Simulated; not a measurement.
# HClF (doublet): one geometry, many settings at distance Cl1–H2 along a hydrogen transfer = 1.549 Å

What do other methods and options give for HClF (doublet) at this geometry, and how long do they take?

The runs use an electronic-structure code, Gaussian basis; the settings change from run to run.

5 further runs of the same task are left out: 3 that didn't finish, 2 set aside as unsound or not needed.

## (1) The geometry

The geometry derives from fragments relaxed apart (PBE0/def2-TZVP) and kept rigid, so it is no stationary point. A hydrogen atom is moved between rigid fragments.

3 atoms, charge 0, spin multiplicity 2.

Atoms are counted from 1 here; the program's logs count them from 0.

Bond lengths: Cl1–H2 1.549 Å, H2–F3 0.900 Å. Angles: Cl1–H2–F3 180.0°.

Geometry (Å):

```xyz
3
ClFH
Cl    0.0000    0.0000   -1.3327
H     0.0000    0.0000    0.2163
F     0.0000    0.0000    1.1163
```

## (2) HF/cc-pVDZ

The input, in.yaml:

```yaml
crystal:
  periodic: [false, false, false]
  atoms:
    - {symbol: Cl, position_ang: [0.000000, 0.000000, -1.332667]}
    - {symbol: H, position_ang: [0.000000, 0.000000, 0.216333]}
    - {symbol: F, position_ang: [0.000000, 0.000000, 1.116333]}
basis:
  gaussian: {orbitals: cc-pVDZ}
magnetization: {spin_polarized: true, initial_magnetization: 1}
hamiltonian: {xc: hf}
output: {forces: true, orbitals: {seedname: orbitals}}
```

Run with:

```bash
$ dft run in.yaml --threads 1 --pin off --events-out ev --progress --plain --max-ram 2393MiB
```

Log:

```text
Functional definition: HF
  name "HF"
  cite "Fock, Z. Phys. 61, 126 (1930) doi:10.1007/BF01340294"
  parent pbe
  exchange = exact_x
  correlation = 0
365 factors; integrals over basis functions are off by at most 1.6e-3 eV
mean field evaluation 1: about -15221.8246 eV, gradient 2.0e1 eV
mean field evaluation 2: about -15221.8387 eV, gradient 2.0e1 eV
mean field evaluation 4: about -15223.3251 eV, gradient 1.5e0 eV
mean field evaluation 8: about -15223.3500 eV, gradient 4.4e-4 eV
mean field evaluation 16: about -15223.3500 eV, gradient 7.7e-6 eV
mean field evaluation 32: about -15223.1977 eV, gradient 1.4e0 eV
mean field evaluation 64: about -15223.2106 eV, gradient 8.4e-2 eV
mean field -15223.35000045 eV, -559.4477937594 hartree, gradient 7.7e-6 eV, S^2 0.756197; 3 other end points of the search recorded, 0 dependent functions left out
the calculation of the forces begins
reference -15223.35000045 eV, -559.4477937594 hartree; 14, 13 occupied and 23, 24 virtual orbitals, 365 factors
Total energy: -15223.35000045 eV, -559.4477937594 hartree
Atom 0 at     0.000000     0.000000    -1.332667 Å, force    -0.000000    -0.000000    -4.846593 eV/Å
Atom 1 at     0.000000     0.000000     0.216333 Å, force     0.000000     0.000000     1.841271 eV/Å
Atom 2 at     0.000000     0.000000     1.116333 Å, force    -0.000000    -0.000000     3.005322 eV/Å
Dipole moment:     0.000000     0.000000    -0.585341 e Å
```

Wall time 0.57 s (1 thread of Arm Neoverse V1, shared host).

From the report: ⟨S²⟩ of the determinant 0.756 (pure doublet: 0.75).

## (3) CCSDT on ROHF/STO-3G

The input, in.yaml:

```yaml
crystal:
  periodic: [false, false, false]
  atoms:
    - {symbol: Cl, position_ang: [0.000000, 0.000000, -1.332667]}
    - {symbol: H, position_ang: [0.000000, 0.000000, 0.216333]}
    - {symbol: F, position_ang: [0.000000, 0.000000, 1.116333]}
basis:
  gaussian: {orbitals: STO-3G, fitting: {mean_field: def2-universal-jkfit}}
magnetization: {spin_polarized: false, initial_magnetization: 1}
correlation: {method: ccsdt, electrons: valence}
```

Same command.

Log:

```text
Functional definition: HF
  name "HF"
  cite "Fock, Z. Phys. 61, 126 (1930) doi:10.1007/BF01340294"
  parent pbe
  exchange = exact_x
  correlation = 0
223 factors; integrals over basis functions are off by at most 9.1e-3 eV
mean field evaluation 1: about -15048.8257 eV, gradient 1.5e1 eV
mean field evaluation 2: about -15049.6321 eV, gradient 2.5e0 eV
mean field evaluation 4: about -15049.6922 eV, gradient 3.1e-1 eV
mean field evaluation 8: about -15048.8257 eV, gradient 1.5e1 eV
mean field evaluation 16: about -15048.0446 eV, gradient 1.4e0 eV
mean field evaluation 32: about -15048.3702 eV, gradient 2.6e0 eV
mean field evaluation 64: about -15043.4577 eV, gradient 3.3e1 eV
mean field evaluation 96: about -15047.3933 eV, gradient 4.1e0 eV
mean field evaluation 128: about -15048.0613 eV, gradient 3.4e-3 eV
mean field evaluation 160: about -15048.0611 eV, gradient 1.5e-1 eV
mean field -15049.69414720 eV, -553.0660588606 hartree, gradient 2.9e-6 eV, S^2 0.750000; 11 other end points of the search recorded, 0 dependent functions left out
mean field evaluation 192: about -15049.7997 eV, gradient 7.3e-1 eV
determinant -15049.69414720 eV, -553.0660588606 hartree, with singles and doubles -15050.51331121 eV, -553.0961625828 hartree
determinant -15049.21386715 eV, -553.0484088943 hartree, with singles and doubles -15049.76676630 eV, -553.0687275633 hartree
determinant -15048.06132047 eV, -553.0060535849 hartree, with singles and doubles -15048.37155321 eV, -553.0174544280 hartree
determinant -15047.28826425 eV, -552.9776442930 hartree, with singles and doubles -15048.55428287 eV, -553.0241696189 hartree
6 core orbitals not correlated: weight in the atoms' cores, before any rotation towards them, 1.000 or more for the frozen orbitals, at most 0.000 for the correlated occupied ones
reference -15049.69414720 eV, -553.0660588606 hartree; 8, 7 occupied and 1, 2 virtual orbitals, 223 factors
second order -0.50215285 eV of doubles, -0.05434996 eV of singles
cycle   1  -0.71384321 eV  change   -1.5e-1 eV  update   3.5e-2
cycle   2  -0.81826919 eV  change   -1.0e-1 eV  update   1.8e-2
cycle   3  -0.82152382 eV  change   -3.3e-3 eV  update   6.2e-3
cycle   4  -0.82170400 eV  change   -1.8e-4 eV  update   1.0e-3
cycle   5  -0.82188710 eV  change   -1.8e-4 eV  update   2.3e-4
cycle   6  -0.82184813 eV  change    3.9e-5 eV  update   4.7e-5
cycle   7  -0.82188411 eV  change   -3.6e-5 eV  update   1.1e-5
cycle   8  -0.82188052 eV  change    3.6e-6 eV  update   1.6e-6
cycle   9  -0.82188071 eV  change   -1.9e-7 eV  update   5.3e-7
Total energy: -15050.51602791 eV, -553.0962624194 hartree
```

Run time: 0.6 s. Hardware: 1 thread of Arm Neoverse V1, shared host.

From the report: correlation -0.8219 eV; T1 0.015; largest double amplitude 0.09.

## (4) NEVPT2(11,6)/6-31G

in.yaml: that of step 3 with these lines changed.

```diff
@@ -7,4 +7,4 @@
 basis:
-  gaussian: {orbitals: STO-3G, fitting: {mean_field: def2-universal-jkfit}}
+  gaussian: {orbitals: 6-31G}
 magnetization: {spin_polarized: false, initial_magnetization: 1}
-correlation: {method: ccsdt, electrons: valence}
+correlation: {method: sc_nevpt2, electrons: outside_noble_gas, active_space: {window: {electrons: 11, orbitals: 6}}}
```

Launched as before.

Log:

```text
Functional definition: HF
  name "HF"
  cite "Fock, Z. Phys. 61, 126 (1930) doi:10.1007/BF01340294"
  parent pbe
  exchange = exact_x
  correlation = 0
247 factors; integrals over basis functions are off by at most 2.0e-4 eV
mean field evaluation 1: about -15219.9159 eV, gradient 2.7e1 eV
mean field evaluation 2: about -15219.9194 eV, gradient 2.7e1 eV
mean field evaluation 4: about -15221.3414 eV, gradient 1.7e0 eV
mean field evaluation 8: about -15221.3532 eV, gradient 8.9e-2 eV
mean field evaluation 16: about -15221.2081 eV, gradient 1.4e0 eV
mean field evaluation 32: about -15221.2258 eV, gradient 4.5e-1 eV
mean field evaluation 64: about -15221.2116 eV, gradient 8.4e-2 eV
mean field -15221.35323009 eV, -559.3744138022 hartree, gradient 2.5e-6 eV, S^2 0.750000; 8 other end points of the search recorded, 0 dependent functions left out
reference -15221.35323009 eV, -559.3744138022 hartree; 14, 13 occupied and 10, 11 virtual orbitals, 247 factors
state -15221.35323009 eV, -559.3744138022 hartree
state -15221.35323009 eV, -559.3744138022 hartree; corrected -15225.04423507 eV, -559.5100557331 hartree
WARN: 5 active orbitals are nearly empty or full. The corrections depend on them more than the energy does, and are more stable in an active space without them
Total energy: -15225.04423507 eV, -559.5100557331 hartree
```

Wall time 0.51 s (1 thread of Arm Neoverse V1, shared host).

From the report: 2 determinants; active occupations 2.00, 2.00, 2.00, 2.00, 2.00, 1.00. The report marks this result as in doubt.

## (5) CISD/cc-pVDZ

The input, in.yaml:

```yaml
crystal:
  periodic: [false, false, false]
  atoms:
    - {symbol: Cl, position_ang: [0.000000, 0.000000, -1.332667]}
    - {symbol: H, position_ang: [0.000000, 0.000000, 0.216333]}
    - {symbol: F, position_ang: [0.000000, 0.000000, 1.116333]}
basis:
  gaussian: {orbitals: cc-pVDZ}
magnetization: {spin_polarized: false, initial_magnetization: 1}
correlation: {active_space: {ras: {orbitals: [7, 1, 23], electrons: 15, max_holes: 2, max_particles: 2}, fixed_orbitals: true}}
accuracy: high
output: {forces: true}
```

The command is unchanged.

Log:

```text
Functional definition: HF
  name "HF"
  cite "Fock, Z. Phys. 61, 126 (1930) doi:10.1007/BF01340294"
  parent pbe
  exchange = exact_x
  correlation = 0
683 factors; integrals over basis functions are off by at most 3.7e-9 eV
mean field evaluation 1: about -15221.8007 eV, gradient 2.8e1 eV
mean field evaluation 2: about -15221.8138 eV, gradient 2.8e1 eV
mean field evaluation 4: about -15223.2216 eV, gradient 1.8e0 eV
mean field evaluation 8: about -15223.2373 eV, gradient 8.6e-2 eV
mean field evaluation 16: about -15223.2374 eV, gradient 1.9e-8 eV
mean field evaluation 32: about -15223.2373 eV, gradient 8.3e-3 eV
mean field evaluation 64: about -15223.1101 eV, gradient 3.1e0 eV
mean field -15223.23736913 eV, -559.4436546347 hartree, gradient 1.9e-8 eV, S^2 0.750000; 9 other end points of the search recorded, 0 dependent functions left out
reference -15223.23736913 eV, -559.4436546347 hartree; 14, 13 occupied and 23, 24 virtual orbitals, 683 factors
state -15231.93858253 eV, -559.7634183292 hartree
the calculation of the forces begins
Total energy: -15231.93858253 eV, -559.7634183292 hartree
Atom 0 at     0.000000     0.000000    -1.332667 Å, force    -0.000000    -0.000000    -4.458567 eV/Å
Atom 1 at     0.000000     0.000000     0.216333 Å, force    -0.000000     0.000000     0.846475 eV/Å
Atom 2 at     0.000000     0.000000     1.116333 Å, force    -0.000000     0.000000     3.612091 eV/Å
Dipole moment:     0.000000    -0.000000    -0.564239 e Å
```

Run time: 5.5 s. Hardware: 1 thread of Arm Neoverse V1, shared host.

From the report: 18,147 determinants.

## (6) The runs in one table

Where basis and cores are those of an earlier UCCSDT(Q)/cc-pVDZ run (-15232.7211 eV), and the state is the same kind, the miss against it is given. † marks a result that the program doubts.

| level | correlated | functions | energy (eV) | from UCCSDT(Q) (meV) | time |
| --- | --- | --- | --- | --- | --- |
| HF/cc-pVDZ |  | 37 | -15223.3500 | 9371.1 | 0.57 s |
| CCSDT on ROHF/STO-3G | valence | 15 | -15050.5160 |  | 0.6 s |
| NEVPT2(11,6)/6-31G † | outside noble gas | 24 | -15225.0442 |  | 0.51 s |
| CISD/cc-pVDZ | outside noble gas | 37 | -15231.9386 | 782.5 | 5.5 s |

## (7) What came out

| quantity | value |
| --- | --- |
| runs | 4 |
| quickest | NEVPT2(11,6)/6-31G †, 0.51 s |
| slowest | CISD/cc-pVDZ, 5.5 s |

Total energies in different bases, with other cores or another treatment of relativity can't be set against each other. CISD/cc-pVDZ took 11 times as long as NEVPT2(11,6)/6-31G †; the jobs differ in more than the method. Hartree-Fock, CASSCF and CASCI lack dynamic correlation by design.
